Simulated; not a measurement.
# LiH2+ (singlet): B3LYP, wB97X-V, wB97M-V over a scan of the scale of all distances, cc-pVQZ

How well do these functionals follow the top wave-function level for LiH2+ (singlet) over a scan of the scale of all distances?

Program: an electronic-structure code, Gaussian basis. Level of theory: cc-pVQZ, all electrons in the functionals. These are calculated values, not measurements.

To be run: B3LYP, wB97X-V, wB97M-V, at 0.864; 1.000; 1.119; 1.295; 1.490; 1.763; 2.038; 2.440.

22 further runs of the same task are left out: 19 that didn't finish, 3 set aside as unsound or not needed. Runs told in other sessions of the task aren't counted.

**1. The system**

The geometry derives from a PBE0/def2-TZVP stationary point (not a proven minimum). All distances are scaled together.

3 atoms, charge 1, spin multiplicity 1.

Atoms are counted from 1 here; the program's logs count them from 0.

Bond lengths: Li1–H2 1.990 Å, Li1–H3 1.990 Å, H2–H3 0.754 Å. Angles: H2–Li1–H3 21.8°, Li1–H2–H3 79.1°, Li1–H3–H2 79.1°.

No dispersion term is added; wB97X-V, wB97M-V hold VV10 nonlocal correlation. B3LYP takes the VWN-RPA correlation.

The geometry shown and the zero of energy belong to the point 1.000. The yardstick, UCCSD(T), and other wave-function levels (R restricted, U unrestricted, valence and pair active spaces) come from earlier runs.

**2. B3LYP, 0.864**

Contents of in.yaml:

```yaml
crystal:
  periodic: [false, false, false]
  atoms:
    - {symbol: Li, position_ang: [0.000000, 0.000000, -0.379928]}
    - {symbol: H, position_ang: [0.000000, 0.325829, 1.308154]}
    - {symbol: H, position_ang: [0.000000, -0.325829, 1.308154]}
basis:
  gaussian: {orbitals: cc-pVQZ}
total_charge: 1
hamiltonian: {xc: {name: B3LYP}}
```

Run with:

```console
$ dft run in.yaml --threads 1 --pin off --events-out ev --progress --plain --max-ram 2393MiB
```

What it wrote, cut to the lines that bear on the results:

```text
Functional definition: B3LYP
  name "B3LYP"
  cite "Stephens, Devlin, Chabalowski & Frisch, J. Phys. Chem. 98, 11623 (1994) doi:10.1021/j100096a001"
  cite "Becke, Phys. Rev. A 38, 3098 (1988) doi:10.1103/PhysRevA.38.3098"
  cite "Lee, Yang & Parr, Phys. Rev. B 37, 785 (1988) doi:10.1103/PhysRevB.37.785"
  cite "Vosko, Wilk & Nusair, Can. J. Phys. 58, 1200 (1980) doi:10.1139/p80-159"
[...]
284 factors; their error is unknown
[...]
mean field -230.36593140 eV, -8.4657918314 hartree, gradient 1.0e-5 eV, S^2 0.000000; 0 other end points of the search recorded, 0 dependent functions left out
reference -230.36605511 eV, -8.4657963774 hartree; 2, 2 occupied and 113, 113 virtual orbitals, 284 factors
Total energy: -230.36605511 eV, -8.4657963774 hartree
```

Run time: 0.87 s. Hardware: 1 thread of Intel Xeon at 2.60GHz, shared host.

**3. B3LYP, 1.000**

Contents of in.yaml:

```yaml
crystal:
  periodic: [false, false, false]
  atoms:
    - {symbol: Li, position_ang: [0.000000, 0.000000, -0.439732]}
    - {symbol: H, position_ang: [0.000000, 0.377117, 1.514067]}
    - {symbol: H, position_ang: [0.000000, -0.377117, 1.514067]}
basis:
  gaussian: {orbitals: cc-pVQZ}
total_charge: 1
hamiltonian: {xc: {name: B3LYP}}
```

Same command.

What it wrote, cut to the lines that bear on the results:

```text
Functional definition: B3LYP
  name "B3LYP"
  cite "Stephens, Devlin, Chabalowski & Frisch, J. Phys. Chem. 98, 11623 (1994) doi:10.1021/j100096a001"
  cite "Becke, Phys. Rev. A 38, 3098 (1988) doi:10.1103/PhysRevA.38.3098"
  cite "Lee, Yang & Parr, Phys. Rev. B 37, 785 (1988) doi:10.1103/PhysRevB.37.785"
  cite "Vosko, Wilk & Nusair, Can. J. Phys. 58, 1200 (1980) doi:10.1139/p80-159"
[...]
284 factors; their error is unknown
[...]
mean field -230.66794676 eV, -8.4768906910 hartree, gradient 5.1e-6 eV, S^2 0.000000; 0 other end points of the search recorded, 0 dependent functions left out
reference -230.66807703 eV, -8.4768954786 hartree; 2, 2 occupied and 113, 113 virtual orbitals, 284 factors
Total energy: -230.66807703 eV, -8.4768954786 hartree
```

Run time: 0.81 s. Hardware: 1 thread of Intel Xeon at 2.60GHz, shared host.

**4. B3LYP, 1.119**

Contents of in.yaml:

```yaml
crystal:
  periodic: [false, false, false]
  atoms:
    - {symbol: Li, position_ang: [0.000000, 0.000000, -0.492060]}
    - {symbol: H, position_ang: [0.000000, 0.421994, 1.694241]}
    - {symbol: H, position_ang: [0.000000, -0.421994, 1.694241]}
basis:
  gaussian: {orbitals: cc-pVQZ}
total_charge: 1
hamiltonian: {xc: {name: B3LYP}}
```

Launched as before.

What it wrote, cut to the lines that bear on the results:

```text
Functional definition: B3LYP
  name "B3LYP"
  cite "Stephens, Devlin, Chabalowski & Frisch, J. Phys. Chem. 98, 11623 (1994) doi:10.1021/j100096a001"
  cite "Becke, Phys. Rev. A 38, 3098 (1988) doi:10.1103/PhysRevA.38.3098"
  cite "Lee, Yang & Parr, Phys. Rev. B 37, 785 (1988) doi:10.1103/PhysRevB.37.785"
  cite "Vosko, Wilk & Nusair, Can. J. Phys. 58, 1200 (1980) doi:10.1139/p80-159"
[...]
284 factors; their error is unknown
[...]
mean field -230.52292442 eV, -8.4715612182 hartree, gradient 5.1e-6 eV, S^2 0.000000; 0 other end points of the search recorded, 0 dependent functions left out
reference -230.52306428 eV, -8.4715663581 hartree; 2, 2 occupied and 113, 113 virtual orbitals, 284 factors
Total energy: -230.52306428 eV, -8.4715663581 hartree
```

It took 0.75 s on 1 thread of Intel Xeon at 2.60GHz, shared host.

From 1.000: +3.3 kcal/mol.

**5. B3LYP, 1.295**

Contents of in.yaml:

```yaml
crystal:
  periodic: [false, false, false]
  atoms:
    - {symbol: Li, position_ang: [0.000000, 0.000000, -0.569453]}
    - {symbol: H, position_ang: [0.000000, 0.488367, 1.960717]}
    - {symbol: H, position_ang: [0.000000, -0.488367, 1.960717]}
basis:
  gaussian: {orbitals: cc-pVQZ}
total_charge: 1
hamiltonian: {xc: {name: B3LYP}}
```

Same command.

What it wrote, cut to the lines that bear on the results:

```text
Functional definition: B3LYP
  name "B3LYP"
  cite "Stephens, Devlin, Chabalowski & Frisch, J. Phys. Chem. 98, 11623 (1994) doi:10.1021/j100096a001"
  cite "Becke, Phys. Rev. A 38, 3098 (1988) doi:10.1103/PhysRevA.38.3098"
  cite "Lee, Yang & Parr, Phys. Rev. B 37, 785 (1988) doi:10.1103/PhysRevB.37.785"
  cite "Vosko, Wilk & Nusair, Can. J. Phys. 58, 1200 (1980) doi:10.1139/p80-159"
[...]
284 factors; their error is unknown
[...]
mean field -229.99479551 eV, -8.4521528390 hartree, gradient 8.5e-5 eV, S^2 0.000000; 0 other end points of the search recorded, 0 dependent functions left out
reference -229.99495365 eV, -8.4521586503 hartree; 2, 2 occupied and 113, 113 virtual orbitals, 284 factors
Total energy: -229.99495365 eV, -8.4521586503 hartree
```

Wall time 0.84 s (1 thread of Intel Xeon at 2.60GHz, shared host).

From 1.000: +15.5 kcal/mol.

**6. B3LYP, 1.490**

Contents of in.yaml:

```yaml
crystal:
  periodic: [false, false, false]
  atoms:
    - {symbol: Li, position_ang: [0.000000, 0.000000, -0.655200]}
    - {symbol: H, position_ang: [0.000000, 0.561904, 2.255960]}
    - {symbol: H, position_ang: [0.000000, -0.561904, 2.255960]}
basis:
  gaussian: {orbitals: cc-pVQZ}
total_charge: 1
hamiltonian: {xc: {name: B3LYP}}
```

Launched as before.

What it wrote, cut to the lines that bear on the results:

```text
Functional definition: B3LYP
  name "B3LYP"
  cite "Stephens, Devlin, Chabalowski & Frisch, J. Phys. Chem. 98, 11623 (1994) doi:10.1021/j100096a001"
  cite "Becke, Phys. Rev. A 38, 3098 (1988) doi:10.1103/PhysRevA.38.3098"
  cite "Lee, Yang & Parr, Phys. Rev. B 37, 785 (1988) doi:10.1103/PhysRevB.37.785"
  cite "Vosko, Wilk & Nusair, Can. J. Phys. 58, 1200 (1980) doi:10.1139/p80-159"
[...]
284 factors; their error is unknown
[...]
mean field -229.24746077 eV, -8.4246887940 hartree, gradient 3.0e-5 eV, S^2 0.000000; 0 other end points of the search recorded, 0 dependent functions left out
reference -229.24763349 eV, -8.4246951412 hartree; 2, 2 occupied and 113, 113 virtual orbitals, 284 factors
Total energy: -229.24763349 eV, -8.4246951412 hartree
```

It took 0.78 s on 1 thread of Intel Xeon at 2.60GHz, shared host.

From 1.000: +32.8 kcal/mol.

**7. B3LYP, 1.763**

Contents of in.yaml:

```yaml
crystal:
  periodic: [false, false, false]
  atoms:
    - {symbol: Li, position_ang: [0.000000, 0.000000, -0.775247]}
    - {symbol: H, position_ang: [0.000000, 0.664857, 2.669301]}
    - {symbol: H, position_ang: [0.000000, -0.664857, 2.669301]}
basis:
  gaussian: {orbitals: cc-pVQZ}
total_charge: 1
magnetization: {spin_polarized: true, initial_magnetization: 0}
hamiltonian: {xc: {name: B3LYP}}
```

Same command.

What it wrote, cut to the lines that bear on the results:

```text
Functional definition: B3LYP
  name "B3LYP"
  cite "Stephens, Devlin, Chabalowski & Frisch, J. Phys. Chem. 98, 11623 (1994) doi:10.1021/j100096a001"
  cite "Becke, Phys. Rev. A 38, 3098 (1988) doi:10.1103/PhysRevA.38.3098"
  cite "Lee, Yang & Parr, Phys. Rev. B 37, 785 (1988) doi:10.1103/PhysRevB.37.785"
  cite "Vosko, Wilk & Nusair, Can. J. Phys. 58, 1200 (1980) doi:10.1139/p80-159"
[...]
284 factors; their error is unknown
[...]
mean field -228.18011746 eV, -8.3854646505 hartree, gradient 6.6e-6 eV, S^2 0.000000; 1 other end points of the search recorded, 0 dependent functions left out
reference -228.18030393 eV, -8.3854715032 hartree; 2, 2 occupied and 113, 113 virtual orbitals, 284 factors
Total energy: -228.18030393 eV, -8.3854715032 hartree
```

Wall time 1.5 s (1 thread of Intel Xeon at 2.60GHz, shared host).

From the report: ⟨S²⟩ of the determinant 0.000 (pure singlet: 0.00).

From 1.000: +57.4 kcal/mol.

**8. B3LYP, 2.038**

Contents of in.yaml:

```yaml
crystal:
  periodic: [false, false, false]
  atoms:
    - {symbol: Li, position_ang: [0.000000, 0.000000, -0.896173]}
    - {symbol: H, position_ang: [0.000000, 0.768564, 3.085669]}
    - {symbol: H, position_ang: [0.000000, -0.768564, 3.085669]}
basis:
  gaussian: {orbitals: cc-pVQZ}
total_charge: 1
magnetization: {spin_polarized: true, initial_magnetization: 0}
hamiltonian: {xc: {name: B3LYP}}
```

Same command.

What it wrote, cut to the lines that bear on the results:

```text
Functional definition: B3LYP
  name "B3LYP"
  cite "Stephens, Devlin, Chabalowski & Frisch, J. Phys. Chem. 98, 11623 (1994) doi:10.1021/j100096a001"
  cite "Becke, Phys. Rev. A 38, 3098 (1988) doi:10.1103/PhysRevA.38.3098"
  cite "Lee, Yang & Parr, Phys. Rev. B 37, 785 (1988) doi:10.1103/PhysRevB.37.785"
  cite "Vosko, Wilk & Nusair, Can. J. Phys. 58, 1200 (1980) doi:10.1139/p80-159"
[...]
284 factors; their error is unknown
[...]
mean field -227.21110060 eV, -8.3498539378 hartree, gradient 6.7e-6 eV, S^2 0.052112; 4 other end points of the search recorded, 0 dependent functions left out
reference -227.21129791 eV, -8.3498611887 hartree; 2, 2 occupied and 113, 113 virtual orbitals, 284 factors
Total energy: -227.21129791 eV, -8.3498611887 hartree
```

Wall time 3.9 s (1 thread of Intel Xeon at 2.60GHz, shared host).

From the report: ⟨S²⟩ of the determinant 0.052 (pure singlet: 0.00).

From 1.000: +79.7 kcal/mol.

**9. B3LYP, 2.440**

Contents of in.yaml:

```yaml
crystal:
  periodic: [false, false, false]
  atoms:
    - {symbol: Li, position_ang: [0.000000, 0.000000, -1.072945]}
    - {symbol: H, position_ang: [0.000000, 0.920165, 3.694324]}
    - {symbol: H, position_ang: [0.000000, -0.920165, 3.694324]}
basis:
  gaussian: {orbitals: cc-pVQZ}
total_charge: 1
magnetization: {spin_polarized: true, initial_magnetization: 0}
hamiltonian: {xc: {name: B3LYP}}
```

The command is unchanged.

What it wrote, cut to the lines that bear on the results:

```text
Functional definition: B3LYP
  name "B3LYP"
  cite "Stephens, Devlin, Chabalowski & Frisch, J. Phys. Chem. 98, 11623 (1994) doi:10.1021/j100096a001"
  cite "Becke, Phys. Rev. A 38, 3098 (1988) doi:10.1103/PhysRevA.38.3098"
  cite "Lee, Yang & Parr, Phys. Rev. B 37, 785 (1988) doi:10.1103/PhysRevB.37.785"
  cite "Vosko, Wilk & Nusair, Can. J. Phys. 58, 1200 (1980) doi:10.1139/p80-159"
[...]
284 factors; their error is unknown
[...]
mean field -226.30679269 eV, -8.3166212351 hartree, gradient 8.8e-5 eV, S^2 0.517128; 4 other end points of the search recorded, 0 dependent functions left out
reference -226.30701767 eV, -8.3166295030 hartree; 2, 2 occupied and 113, 113 virtual orbitals, 284 factors
Total energy: -226.30701767 eV, -8.3166295030 hartree
```

Wall time 3.1 s (1 thread of Intel Xeon at 2.60GHz, shared host).

From the report: ⟨S²⟩ of the determinant 0.517 (pure singlet: 0.00). The determinant of B3LYP (⟨S²⟩ 0.52) is far from a pure spin state, so its energy mixes those of several spin states; that is harmless only where they are near-degenerate.

From 1.000: +100.6 kcal/mol.

**10. wB97X-V, 0.864**

Contents of in.yaml:

```yaml
crystal:
  periodic: [false, false, false]
  atoms:
    - {symbol: Li, position_ang: [0.000000, 0.000000, -0.379928]}
    - {symbol: H, position_ang: [0.000000, 0.325829, 1.308154]}
    - {symbol: H, position_ang: [0.000000, -0.325829, 1.308154]}
basis:
  gaussian: {orbitals: cc-pVQZ}
total_charge: 1
hamiltonian: {xc: {name: wB97X-V}}
```

The command is unchanged.

What it wrote, cut to the lines that bear on the results:

```text
Functional definition: wB97X-V
  name "wB97X-V"
  cite "Mardirossian & Head-Gordon, Phys. Chem. Chem. Phys. 16, 9904 (2014) doi:10.1039/C3CP54374A"
  cite "Becke, J. Chem. Phys. 107, 8554 (1997) doi:10.1063/1.475007"
  cite "Vydrov & Van Voorhis, J. Chem. Phys. 133, 244103 (2010) doi:10.1063/1.3521275"
[...]
      + integral(e_c_pw_opposite_spin*poly(b97_u_opposite, cos0, cos1)) + vv10(b, c)
284 factors; their error is unknown
153 factors; integrals over basis functions are off by at most 4.5e-5 eV
[...]
mean field -229.93404974 eV, -8.4499204729 hartree, gradient 8.0e-5 eV, S^2 0.000000; 0 other end points of the search recorded, 0 dependent functions left out
reference -229.93404882 eV, -8.4499204392 hartree; 2, 2 occupied and 113, 113 virtual orbitals, 284 factors
Total energy: -229.93404882 eV, -8.4499204392 hartree
```

Wall time 2.4 s (1 thread of Intel Xeon at 2.60GHz, shared host).

**11. wB97X-V, 1.000**

Contents of in.yaml:

```yaml
crystal:
  periodic: [false, false, false]
  atoms:
    - {symbol: Li, position_ang: [0.000000, 0.000000, -0.439732]}
    - {symbol: H, position_ang: [0.000000, 0.377117, 1.514067]}
    - {symbol: H, position_ang: [0.000000, -0.377117, 1.514067]}
basis:
  gaussian: {orbitals: cc-pVQZ}
total_charge: 1
hamiltonian: {xc: {name: wB97X-V}}
```

Same command.

What it wrote, cut to the lines that bear on the results:

```text
Functional definition: wB97X-V
  name "wB97X-V"
  cite "Mardirossian & Head-Gordon, Phys. Chem. Chem. Phys. 16, 9904 (2014) doi:10.1039/C3CP54374A"
  cite "Becke, J. Chem. Phys. 107, 8554 (1997) doi:10.1063/1.475007"
  cite "Vydrov & Van Voorhis, J. Chem. Phys. 133, 244103 (2010) doi:10.1063/1.3521275"
[...]
      + integral(e_c_pw_opposite_spin*poly(b97_u_opposite, cos0, cos1)) + vv10(b, c)
284 factors; their error is unknown
153 factors; integrals over basis functions are off by at most 4.7e-5 eV
[...]
mean field -230.25274628 eV, -8.4616323550 hartree, gradient 8.2e-5 eV, S^2 0.000000; 0 other end points of the search recorded, 0 dependent functions left out
reference -230.25274528 eV, -8.4616323181 hartree; 2, 2 occupied and 113, 113 virtual orbitals, 284 factors
Total energy: -230.25274528 eV, -8.4616323181 hartree
```

It took 2.4 s on 1 thread of Intel Xeon at 2.60GHz, shared host.

[end of part 1 of 3]
